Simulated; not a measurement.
# Data sheet: ZnAu (DFT)

ZnAu:
```cif
data_AuZn
_chemical_formula_sum 'Au1 Zn1'
_space_group_name_H-M_alt 'P 1'
_space_group_IT_number 1
_cell_length_a 3.09575
_cell_length_b 3.09575
_cell_length_c 3.09575
_cell_angle_alpha 90.000
_cell_angle_beta 90.000
_cell_angle_gamma 90.000
loop_
_space_group_symop_operation_xyz
  'x, y, z'
loop_
_atom_site_label
_atom_site_type_symbol
_atom_site_fract_x
_atom_site_fract_y
_atom_site_fract_z
_atom_site_occupancy
Au1 Au 0.00000 0.00000 0.00000 1
Zn1 Zn 0.50000 0.50000 0.50000 1
```

Space group Pm-3m (No. 221), CsCl type; conventional cell a = b = c = 3.096 Å, α = β = γ = 90.00°.

Method: plane-wave PAW LDA. Structure relaxed to zero pressure with the same functional. Other levels are named where they apply.

Cell and energy:

- Volume per atom: 14.83 Å³
- Density: 14.68 g/cm³
- Formation energy from the elements (no fitted shifts): -0.22 eV/atom

Electronic structure:

Electronic character: metallic (no gap)
Density of states at the Fermi level: 0.24 states/eV per atom (mean over ±0.08 eV)

Mechanics:

- Bulk modulus (Birch–Murnaghan fit): 159 GPa
- Pressure derivative B′: 5.4
- Elastic constants (relaxed ions, GPa): C11 = 164, C12 = 156, C44 = 59.5
- Mechanical stability: stable (all eigenvalues of C positive)

Phonons:

Highest zone-centre frequency: 149 cm⁻¹
Zone-centre stability: no imaginary mode at Γ

Measured values beside these (the calculation is for a static lattice, so differences also hold thermal and zero-point effects unless the basis says static lattice):

| quantity | measured | LDA | basis and source |
|---|---|---|---|
| B₀ (GPa) | 131 | 159 | temperature not stated; as given in Niraj K. Nepal, Santosh Adhikari, Bimal Neupane et al., Physical review. B. (2020), arXiv:2007.11150 |
| ΔH_f (eV/atom) | -0.23 | -0.22 | temperature not stated; as given in Niraj K. Nepal, Santosh Adhikari, Bimal Neupane et al., Physical review. B. (2020), arXiv:2007.11150 |

The cell was relaxed with LDA under the symmetry of its start. As this level gives no gap, shear constants depend on the k-mesh and smearing (Fermi–Dirac, 0.1 eV here). As this level gives no gap, phonon frequencies hold no LO–TO term and depend on the k-mesh and smearing (Fermi–Dirac, 0.1 eV here). The references are the lowest solids computed at this level, not always the standard phases. Scalar-relativistic: spin–orbit coupling is off unless named, which matters more the heavier the elements.

Potentials: the later of the program's two PAW sets.
